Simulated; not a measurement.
# AlSiH₅ (singlet): wB97M-V, B2PLYP, RKS PBE0 over a scan of the distance Al1–H4 along a hydrogen transfer, cc-pVDZ, part 2 of 3

Gaussian basis; cc-pVDZ, all electrons in the functionals, frozen cores in the correlation of double hybrids and RPA. Earlier steps stand in the parts before.

### 10 wB97M-V, 2.391 Å

File in.yaml:

```yaml
crystal:
  periodic: [false, false, false]
  atoms:
    - {symbol: Al, position_ang: [-1.952593, 0.029322, 0.000000]}
    - {symbol: H, position_ang: [-2.745517, 1.402706, 0.000000]}
    - {symbol: H, position_ang: [-2.745517, -1.344062, 0.000000]}
    - {symbol: H, position_ang: [0.438407, 0.029322, 0.000000]}
    - {symbol: Si, position_ang: [1.878407, 0.029322, 0.000000]}
    - {symbol: H, position_ang: [2.490587, -0.844962, 1.090012]}
    - {symbol: H, position_ang: [2.490587, -0.844962, -1.090012]}
basis:
  gaussian: {orbitals: cc-pVDZ}
magnetization: {spin_polarized: true, initial_magnetization: 0}
hamiltonian: {xc: {name: wB97M-V}}
output: {orbitals: {seedname: orbitals}}
```

Command:

```console
> dft run in.yaml --threads 1 --pin off --events-out ev --progress --plain --max-ram 2393MiB
```

Output (excerpt; [...] marks lines left out):

```text
Functional definition: wB97M-V
  name "wB97M-V"
  cite "Mardirossian & Head-Gordon, J. Chem. Phys. 144, 214110 (2016) doi:10.1063/1.4952647"
  cite "Becke, J. Chem. Phys. 107, 8554 (1997) doi:10.1063/1.475007"
  cite "Vydrov & Van Voorhis, J. Chem. Phys. 133, 244103 (2010) doi:10.1063/1.3521275"
  # Of w^i u^j: cxij and so on, Table III.
[...]
  gx(w, u) = 1 - cx + cx01*u + cx10*w
[...]
577 factors; integrals over basis functions are off by at most 1.3e-3 eV
229 factors; integrals over basis functions are off by at most 1.2e-5 eV
[...]
mean field -14549.87530731 eV, -534.6980552840 hartree, gradient 1.2e-5 eV, S^2 0.738110; 7 other end points of the search recorded, 0 dependent functions left out
reference -14549.87535954 eV, -534.6980572032 hartree; 16, 16 occupied and 45, 45 virtual orbitals, 577 factors
Total energy: -14549.87535954 eV, -534.6980572032 hartree
```

Wall time 12 s (1 thread of AMD EPYC 9R45, shared host).

From the report: ⟨S²⟩ of the determinant 0.738 (pure singlet: 0.00). The determinant is far from a pure spin state, so its energy mixes those of several spin states (harmless only where they are near-degenerate, as at dissociation).

From 1.931 Å: +63.6 kJ/mol.

### 11 B2PLYP, 1.475 Å

File in.yaml:

```yaml
crystal:
  periodic: [false, false, false]
  atoms:
    - {symbol: Al, position_ang: [-1.937233, 0.029322, 0.000000]}
    - {symbol: H, position_ang: [-2.730156, 1.402706, 0.000000]}
    - {symbol: H, position_ang: [-2.730157, -1.344062, 0.000000]}
    - {symbol: H, position_ang: [-0.462233, 0.029322, 0.000000]}
    - {symbol: Si, position_ang: [1.893767, 0.029322, 0.000000]}
    - {symbol: H, position_ang: [2.505948, -0.844962, 1.090012]}
    - {symbol: H, position_ang: [2.505948, -0.844962, -1.090012]}
basis:
  gaussian: {orbitals: cc-pVDZ}
magnetization: {spin_polarized: true, initial_magnetization: 0}
hamiltonian: {xc: {name: B2PLYP}}
correlation: {electrons: outside_noble_gas}
```

Same command.

Output (excerpt; [...] marks lines left out):

```text
Functional definition: B2PLYP
  name "B2PLYP"
  cite "Grimme, J. Chem. Phys. 124, 034108 (2006) doi:10.1063/1.2148954"
  cite "Becke, Phys. Rev. A 38, 3098 (1988) doi:10.1103/PhysRevA.38.3098"
  cite "Lee, Yang & Parr, Phys. Rev. B 37, 785 (1988) doi:10.1103/PhysRevB.37.785"
[...]
579 factors; integrals over basis functions are off by at most 1.1e-3 eV
[...]
mean field -14543.77595275 eV, -534.4739081382 hartree, gradient 8.6e-7 eV, S^2 0.000000; 2 other end points of the search recorded, 0 dependent functions left out
10 core orbitals not correlated: weight in the atoms' cores, before any rotation towards them, 1.000 or more for the frozen orbitals, at most 0.000 for the correlated occupied ones
reference -14543.77613569 eV, -534.4739148612 hartree; 6, 6 occupied and 45, 45 virtual orbitals, 579 factors
second order -5.81270409 eV of doubles, -0.00000000 eV of singles
Total energy: -14545.34556580 eV, -534.5315903537 hartree
```

Run time: 1.8 s. Hardware: 1 thread of AMD EPYC 9R45, shared host.

From the report: ⟨S²⟩ of the determinant 0.000 (pure singlet: 0.00).

### 12 B2PLYP, 1.586 Å

File in.yaml:

```yaml
crystal:
  periodic: [false, false, false]
  atoms:
    - {symbol: Al, position_ang: [-1.939092, 0.029322, 0.000000]}
    - {symbol: H, position_ang: [-2.732015, 1.402706, 0.000000]}
    - {symbol: H, position_ang: [-2.732016, -1.344062, 0.000000]}
    - {symbol: H, position_ang: [-0.353244, 0.029322, 0.000000]}
    - {symbol: Si, position_ang: [1.891908, 0.029322, 0.000000]}
    - {symbol: H, position_ang: [2.504089, -0.844962, 1.090012]}
    - {symbol: H, position_ang: [2.504089, -0.844962, -1.090012]}
basis:
  gaussian: {orbitals: cc-pVDZ}
magnetization: {spin_polarized: true, initial_magnetization: 0}
hamiltonian: {xc: {name: B2PLYP}}
correlation: {electrons: outside_noble_gas}
```

Launched as before.

Output (excerpt; [...] marks lines left out):

```text
Functional definition: B2PLYP
  name "B2PLYP"
  cite "Grimme, J. Chem. Phys. 124, 034108 (2006) doi:10.1063/1.2148954"
  cite "Becke, Phys. Rev. A 38, 3098 (1988) doi:10.1103/PhysRevA.38.3098"
  cite "Lee, Yang & Parr, Phys. Rev. B 37, 785 (1988) doi:10.1103/PhysRevB.37.785"
[...]
579 factors; integrals over basis functions are off by at most 1.3e-3 eV
[...]
mean field -14543.88073157 eV, -534.4777586886 hartree, gradient 1.1e-6 eV, S^2 0.000000; 2 other end points of the search recorded, 0 dependent functions left out
10 core orbitals not correlated: weight in the atoms' cores, before any rotation towards them, 1.000 or more for the frozen orbitals, at most 0.000 for the correlated occupied ones
reference -14543.88091435 eV, -534.4777654060 hartree; 6, 6 occupied and 45, 45 virtual orbitals, 579 factors
second order -5.85716082 eV of doubles, -0.00000000 eV of singles
Total energy: -14545.46234778 eV, -534.5358820123 hartree
```

Run time: 1.7 s. Hardware: 1 thread of AMD EPYC 9R45, shared host.

From the report: ⟨S²⟩ of the determinant 0.000 (pure singlet: 0.00).

### 13 B2PLYP, 1.701 Å

File in.yaml:

```yaml
crystal:
  periodic: [false, false, false]
  atoms:
    - {symbol: Al, position_ang: [-1.941023, 0.029322, 0.000000]}
    - {symbol: H, position_ang: [-2.733946, 1.402706, 0.000000]}
    - {symbol: H, position_ang: [-2.733947, -1.344062, 0.000000]}
    - {symbol: H, position_ang: [-0.240023, 0.029322, 0.000000]}
    - {symbol: Si, position_ang: [1.889977, 0.029322, 0.000000]}
    - {symbol: H, position_ang: [2.502158, -0.844962, 1.090012]}
    - {symbol: H, position_ang: [2.502158, -0.844962, -1.090012]}
basis:
  gaussian: {orbitals: cc-pVDZ}
magnetization: {spin_polarized: true, initial_magnetization: 0}
hamiltonian: {xc: {name: B2PLYP}}
correlation: {electrons: outside_noble_gas}
```

Same command.

Output (excerpt; [...] marks lines left out):

```text
Functional definition: B2PLYP
  name "B2PLYP"
  cite "Grimme, J. Chem. Phys. 124, 034108 (2006) doi:10.1063/1.2148954"
  cite "Becke, Phys. Rev. A 38, 3098 (1988) doi:10.1103/PhysRevA.38.3098"
  cite "Lee, Yang & Parr, Phys. Rev. B 37, 785 (1988) doi:10.1103/PhysRevB.37.785"
[...]
579 factors; integrals over basis functions are off by at most 1.5e-3 eV
[...]
mean field -14543.83404773 eV, -534.4760430891 hartree, gradient 1.8e-6 eV, S^2 0.000000; 2 other end points of the search recorded, 0 dependent functions left out
10 core orbitals not correlated: weight in the atoms' cores, before any rotation towards them, 1.000 or more for the frozen orbitals, at most 0.000 for the correlated occupied ones
reference -14543.83423019 eV, -534.4760497946 hartree; 6, 6 occupied and 45, 45 virtual orbitals, 579 factors
second order -5.92216182 eV of doubles, -0.00000000 eV of singles
Total energy: -14545.43321388 eV, -534.5348113614 hartree
```

Wall time 1.8 s (1 thread of AMD EPYC 9R45, shared host).

From the report: ⟨S²⟩ of the determinant 0.000 (pure singlet: 0.00).

### 14 B2PLYP, 1.816 Å

File in.yaml:

```yaml
crystal:
  periodic: [false, false, false]
  atoms:
    - {symbol: Al, position_ang: [-1.942951, 0.029322, 0.000000]}
    - {symbol: H, position_ang: [-2.735874, 1.402706, 0.000000]}
    - {symbol: H, position_ang: [-2.735875, -1.344062, 0.000000]}
    - {symbol: H, position_ang: [-0.126951, 0.029322, 0.000000]}
    - {symbol: Si, position_ang: [1.888049, 0.029322, 0.000000]}
    - {symbol: H, position_ang: [2.500229, -0.844962, 1.090012]}
    - {symbol: H, position_ang: [2.500229, -0.844962, -1.090012]}
basis:
  gaussian: {orbitals: cc-pVDZ}
magnetization: {spin_polarized: true, initial_magnetization: 0}
hamiltonian: {xc: {name: B2PLYP}}
correlation: {electrons: outside_noble_gas}
```

Same command.

Output (excerpt; [...] marks lines left out):

```text
Functional definition: B2PLYP
  name "B2PLYP"
  cite "Grimme, J. Chem. Phys. 124, 034108 (2006) doi:10.1063/1.2148954"
  cite "Becke, Phys. Rev. A 38, 3098 (1988) doi:10.1103/PhysRevA.38.3098"
  cite "Lee, Yang & Parr, Phys. Rev. B 37, 785 (1988) doi:10.1103/PhysRevB.37.785"
[...]
579 factors; integrals over basis functions are off by at most 1.6e-3 eV
[...]
mean field -14543.70089099 eV, -534.4711496694 hartree, gradient 8.9e-6 eV, S^2 0.000000; 2 other end points of the search recorded, 0 dependent functions left out
10 core orbitals not correlated: weight in the atoms' cores, before any rotation towards them, 1.000 or more for the frozen orbitals, at most 0.000 for the correlated occupied ones
reference -14543.70107293 eV, -534.4711563556 hartree; 6, 6 occupied and 45, 45 virtual orbitals, 579 factors
second order -6.00989580 eV of doubles, -0.00000000 eV of singles
Total energy: -14545.32374480 eV, -534.5307884468 hartree
```

It took 1.7 s on 1 thread of AMD EPYC 9R45, shared host.

From the report: ⟨S²⟩ of the determinant 0.000 (pure singlet: 0.00).

### 15 B2PLYP, 1.931 Å

File in.yaml:

```yaml
crystal:
  periodic: [false, false, false]
  atoms:
    - {symbol: Al, position_ang: [-1.944879, 0.029322, 0.000000]}
    - {symbol: H, position_ang: [-2.737803, 1.402706, 0.000000]}
    - {symbol: H, position_ang: [-2.737803, -1.344062, 0.000000]}
    - {symbol: H, position_ang: [-0.013879, 0.029322, 0.000000]}
    - {symbol: Si, position_ang: [1.886121, 0.029322, 0.000000]}
    - {symbol: H, position_ang: [2.498301, -0.844962, 1.090012]}
    - {symbol: H, position_ang: [2.498301, -0.844962, -1.090012]}
basis:
  gaussian: {orbitals: cc-pVDZ}
magnetization: {spin_polarized: true, initial_magnetization: 0}
hamiltonian: {xc: {name: B2PLYP}}
correlation: {electrons: outside_noble_gas}
```

The command is unchanged.

Output (excerpt; [...] marks lines left out):

```text
Functional definition: B2PLYP
  name "B2PLYP"
  cite "Grimme, J. Chem. Phys. 124, 034108 (2006) doi:10.1063/1.2148954"
  cite "Becke, Phys. Rev. A 38, 3098 (1988) doi:10.1103/PhysRevA.38.3098"
  cite "Lee, Yang & Parr, Phys. Rev. B 37, 785 (1988) doi:10.1103/PhysRevB.37.785"
[...]
580 factors; integrals over basis functions are off by at most 1.6e-3 eV
[...]
mean field -14543.53152724 eV, -534.4649256665 hartree, gradient 3.2e-6 eV, S^2 0.032611; 3 other end points of the search recorded, 0 dependent functions left out
10 core orbitals not correlated: weight in the atoms' cores, before any rotation towards them, 1.000 or more for the frozen orbitals, at most 0.000 for the correlated occupied ones
reference -14543.53170852 eV, -534.4649323283 hartree; 6, 6 occupied and 45, 45 virtual orbitals, 580 factors
second order -6.09594232 eV of doubles, -0.00000000 eV of singles
Total energy: -14545.17761295 eV, -534.5254182003 hartree
```

Run time: 2.9 s. Hardware: 1 thread of AMD EPYC 9R45, shared host.

From the report: ⟨S²⟩ of the determinant 0.033 (pure singlet: 0.00).

### 16 B2PLYP, 2.046 Å

File in.yaml:

```yaml
crystal:
  periodic: [false, false, false]
  atoms:
    - {symbol: Al, position_ang: [-1.946808, 0.029322, 0.000000]}
    - {symbol: H, position_ang: [-2.739731, 1.402706, 0.000000]}
    - {symbol: H, position_ang: [-2.739732, -1.344062, 0.000000]}
    - {symbol: H, position_ang: [0.099192, 0.029322, 0.000000]}
    - {symbol: Si, position_ang: [1.884192, 0.029322, 0.000000]}
    - {symbol: H, position_ang: [2.496372, -0.844962, 1.090012]}
    - {symbol: H, position_ang: [2.496372, -0.844962, -1.090012]}
basis:
  gaussian: {orbitals: cc-pVDZ}
magnetization: {spin_polarized: true, initial_magnetization: 0}
hamiltonian: {xc: {name: B2PLYP}}
correlation: {electrons: outside_noble_gas}
```

Same command.

Output (excerpt; [...] marks lines left out):

```text
Functional definition: B2PLYP
  name "B2PLYP"
  cite "Grimme, J. Chem. Phys. 124, 034108 (2006) doi:10.1063/1.2148954"
  cite "Becke, Phys. Rev. A 38, 3098 (1988) doi:10.1103/PhysRevA.38.3098"
  cite "Lee, Yang & Parr, Phys. Rev. B 37, 785 (1988) doi:10.1103/PhysRevB.37.785"
[...]
579 factors; integrals over basis functions are off by at most 1.5e-3 eV
[...]
mean field -14543.38510969 eV, -534.4595449205 hartree, gradient 2.9e-6 eV, S^2 0.294724; 4 other end points of the search recorded, 0 dependent functions left out
10 core orbitals not correlated: weight in the atoms' cores, before any rotation towards them, 1.000 or more for the frozen orbitals, at most 0.000 for the correlated occupied ones
reference -14543.38529068 eV, -534.4595515717 hartree; 6, 6 occupied and 45, 45 virtual orbitals, 579 factors
second order -5.97895495 eV of doubles, -0.00000000 eV of singles
Total energy: -14544.99960851 eV, -534.5188766580 hartree
```

Run time: 2.8 s. Hardware: 1 thread of AMD EPYC 9R45, shared host.

From the report: ⟨S²⟩ of the determinant 0.295 (pure singlet: 0.00).

From 1.931 Å: +17.2 kJ/mol.

### 17 B2PLYP, 2.161 Å

File in.yaml:

```yaml
crystal:
  periodic: [false, false, false]
  atoms:
    - {symbol: Al, position_ang: [-1.948736, 0.029322, 0.000000]}
    - {symbol: H, position_ang: [-2.741660, 1.402706, 0.000000]}
    - {symbol: H, position_ang: [-2.741660, -1.344062, 0.000000]}
    - {symbol: H, position_ang: [0.212264, 0.029322, 0.000000]}
    - {symbol: Si, position_ang: [1.882264, 0.029322, 0.000000]}
    - {symbol: H, position_ang: [2.494444, -0.844962, 1.090012]}
    - {symbol: H, position_ang: [2.494444, -0.844962, -1.090012]}
basis:
  gaussian: {orbitals: cc-pVDZ}
magnetization: {spin_polarized: true, initial_magnetization: 0}
hamiltonian: {xc: {name: B2PLYP}}
correlation: {electrons: outside_noble_gas}
```

Launched as before.

Output (excerpt; [...] marks lines left out):

```text
Functional definition: B2PLYP
  name "B2PLYP"
  cite "Grimme, J. Chem. Phys. 124, 034108 (2006) doi:10.1063/1.2148954"
  cite "Becke, Phys. Rev. A 38, 3098 (1988) doi:10.1103/PhysRevA.38.3098"
  cite "Lee, Yang & Parr, Phys. Rev. B 37, 785 (1988) doi:10.1103/PhysRevB.37.785"
[...]
578 factors; integrals over basis functions are off by at most 1.3e-3 eV
[...]
mean field -14543.31282727 eV, -534.4568885907 hartree, gradient 9.9e-6 eV, S^2 0.551966; 7 other end points of the search recorded, 0 dependent functions left out
10 core orbitals not correlated: weight in the atoms' cores, before any rotation towards them, 1.000 or more for the frozen orbitals, at most 0.000 for the correlated occupied ones
reference -14543.31300866 eV, -534.4568952567 hartree; 6, 6 occupied and 45, 45 virtual orbitals, 578 factors
second order -5.80758879 eV of doubles, -0.00000000 eV of singles
Total energy: -14544.88105763 eV, -534.5145199935 hartree
```

It took 3.2 s on 1 thread of AMD EPYC 9R45, shared host.

From the report: ⟨S²⟩ of the determinant 0.552 (pure singlet: 0.00). The determinant is far from a pure spin state, so its energy mixes those of several spin states (harmless only where they are near-degenerate, as at dissociation).

From 1.931 Å: +28.6 kJ/mol.

### 18 B2PLYP, 2.276 Å

File in.yaml:

```yaml
crystal:
  periodic: [false, false, false]
  atoms:
    - {symbol: Al, position_ang: [-1.950665, 0.029322, 0.000000]}
    - {symbol: H, position_ang: [-2.743588, 1.402706, 0.000000]}
    - {symbol: H, position_ang: [-2.743589, -1.344062, 0.000000]}
    - {symbol: H, position_ang: [0.325335, 0.029322, 0.000000]}
    - {symbol: Si, position_ang: [1.880335, 0.029322, 0.000000]}
    - {symbol: H, position_ang: [2.492516, -0.844962, 1.090012]}
    - {symbol: H, position_ang: [2.492515, -0.844962, -1.090012]}
basis:
  gaussian: {orbitals: cc-pVDZ}
magnetization: {spin_polarized: true, initial_magnetization: 0}
hamiltonian: {xc: {name: B2PLYP}}
correlation: {electrons: outside_noble_gas}
```

The command is unchanged.

Output (excerpt; [...] marks lines left out):

```text
Functional definition: B2PLYP
  name "B2PLYP"
  cite "Grimme, J. Chem. Phys. 124, 034108 (2006) doi:10.1063/1.2148954"
  cite "Becke, Phys. Rev. A 38, 3098 (1988) doi:10.1103/PhysRevA.38.3098"
  cite "Lee, Yang & Parr, Phys. Rev. B 37, 785 (1988) doi:10.1103/PhysRevB.37.785"
[...]
578 factors; integrals over basis functions are off by at most 1.2e-3 eV
[...]
mean field -14543.28221125 eV, -534.4557634726 hartree, gradient 2.6e-6 eV, S^2 0.735146; 6 other end points of the search recorded, 0 dependent functions left out
10 core orbitals not correlated: weight in the atoms' cores, before any rotation towards them, 1.000 or more for the frozen orbitals, at most 0.000 for the correlated occupied ones
reference -14543.28239310 eV, -534.4557701557 hartree; 6, 6 occupied and 45, 45 virtual orbitals, 578 factors
second order -5.63337705 eV of doubles, -0.00000000 eV of singles
Total energy: -14544.80340491 eV, -534.5116663085 hartree
```

Run time: 3.2 s. Hardware: 1 thread of AMD EPYC 9R45, shared host.

From the report: ⟨S²⟩ of the determinant 0.735 (pure singlet: 0.00). The determinant is far from a pure spin state, so its energy mixes those of several spin states (harmless only where they are near-degenerate, as at dissociation).

From 1.931 Å: +36.1 kJ/mol.

(Continued in part 3 of 3.)
